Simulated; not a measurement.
**Computed properties of Pb**

Pb:
```
CELL_PARAMETERS angstrom
      0.00000     2.44083     2.44083
      2.44083     0.00000     2.44083
      2.44083     2.44083     0.00000
ATOMIC_POSITIONS crystal
  Pb 0.00000 0.00000 0.00000
```

Space group Fm-3m (No. 225), fcc (Cu type); conventional cell a = 4.8817 Å, b = 4.8817 Å, c = 4.8817 Å, α = 90.00°, β = 90.00°, γ = 90.00°.

Method: LDA in a plane-wave PAW code. The cell and atoms are relaxed at this level. Other levels are named where they apply.

Cell and energy:

* **Volume per atom**: 29.08 Å³
* **Density**: 11.83 g/cm³

Electronic structure:

Electronic character: metallic (no gap)
Density of states at the Fermi level: 0.49 states/eV per atom (mean over ±0.08 eV)

Mechanics:

Bulk modulus (Birch–Murnaghan fit): 526 kbar
Pressure derivative B′: 5.1
Elastic constants (relaxed ions, GPa): C11 = 59.5, C12 = 48.2, C44 = 19.5
Mechanical stability: stable (all eigenvalues of C positive)
Hill bulk and shear moduli: 51.9 and 11.9 GPa
Young's modulus: 33.2 GPa
Poisson's ratio: 0.39
Debye temperature from the elastic constants: 110 K

Measured values beside these (the calculation is for a static lattice, so differences also hold thermal and zero-point effects unless the basis says static lattice):

| quantity | measured | LDA | basis and source |
|---|---|---|---|
| a (Å) | 4.902 | 4.882 | static lattice; 0 K; as given in Gábor I. Csonka, John P. Perdew, Adrienn Ruzsinszky et al., Physical Review B (2009), arXiv:0903.4037 |
| B₀ (GPa) | 47.0 | 52.6 | static lattice; 0 K; corrected for temperature and zero-point phonon effects; as given in H. Levämäki, M. P. J. Punkkinen, K. Kokko et al., Physical Review B (2014), arXiv:1402.3671 |
| C11 (GPa) | 50.0 | 59.5 | temperature not stated; as given in Tobias Brink, Lena Langenohl, Hanna Bishara et al., Physical review. B. (2023), arXiv:2211.14170 |
| C12 (GPa) | 42.0 | 48.2 | temperature not stated; as given in Tobias Brink, Lena Langenohl, Hanna Bishara et al., Physical review. B. (2023), arXiv:2211.14170 |
| C44 (GPa) | 15.0 | 19.5 | temperature not stated; as given in Tobias Brink, Lena Langenohl, Hanna Bishara et al., Physical review. B. (2023), arXiv:2211.14170 |

The LDA relaxation kept the symmetry of its start. As this level gives no gap, shear constants depend on the k-mesh and smearing (Fermi–Dirac, 0.1 eV here). Scalar-relativistic: spin–orbit coupling is off unless named, which matters more the heavier the elements.

Potentials: the earlier of the program's two PAW sets. The files were generated under PBE; for other functionals the program regenerates the frozen cores, and for LDA and PBEsol the local potential too.
